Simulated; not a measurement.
TbN (rock salt): measured values beside static-lattice DFT from the program (plane waves, PAW), each functional on its own relaxed cell.

Basis and source of the measured values:
- a, V: temperature not stated; as given in F. Natali, B.J. Ruck, N.O.V. Plank et al., Progress in Materials Science (2013), arXiv:1208.2410

```tsv
quantity	measured	PBE	r²SCAN
a (Å)	4.922	4.900	4.896
V (Å³/atom)	14.90	14.70	14.67
```

Where the basis is not the static lattice, differences also hold thermal and zero-point effects, which the calculations leave out.

Caveat: open 4f shells can settle in a state that is not the lowest. Spin orders computed, not proven ground states: TbN, rock salt with PBE ferromagnetic; TbN, rock salt with r²SCAN ferromagnetic. Standing as an ambient phase not checked: TbN, rock salt. All cells were relaxed under the symmetry of their starts (and spin orders); stability against distortions was not tested throughout. No Hubbard U is applied. Spin–orbit coupling is left out wherever it is not named.

Potentials: the later of the program's two PAW sets.

The program is a plane-wave DFT code.
